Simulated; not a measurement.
In plane-wave PAW PBE, PbO$_{2}$ in the rutile structure (P4_2/mnm) relaxes to a = 5.082 Å, c = 3.444 Å. Pb has 6 nearest neighbours from 2.21 Å (octahedral); O has 3 nearest neighbours from 2.21 Å (trigonal planar). Its formation energy from the elements is -775 meV/atom, with no fitted shifts.

Electronic character: metallic (no gap).

Measured, for comparison: a (Å) 4.958 [room temperature; as given in Zenji Hiroi, Progress in Solid State Chemistry (2015), arXiv:1503.02262] against 5.082; c (Å) 3.388 [room temperature; as given in Zenji Hiroi, Progress in Solid State Chemistry (2015), arXiv:1503.02262] against 3.444; ΔH_f (eV/atom) -0.95 [room temperature; 298 K; as given in arXiv:1811.08952] against -0.77. The calculation is for a static lattice.

The PBE relaxation kept the symmetry of its start. The references are the lowest solids computed at this level, not always the standard phases (solids in place of the gases). Scalar-relativistic: spin–orbit coupling is off unless named, which matters more the heavier the elements.

Potentials: the later of the program's two PAW sets.
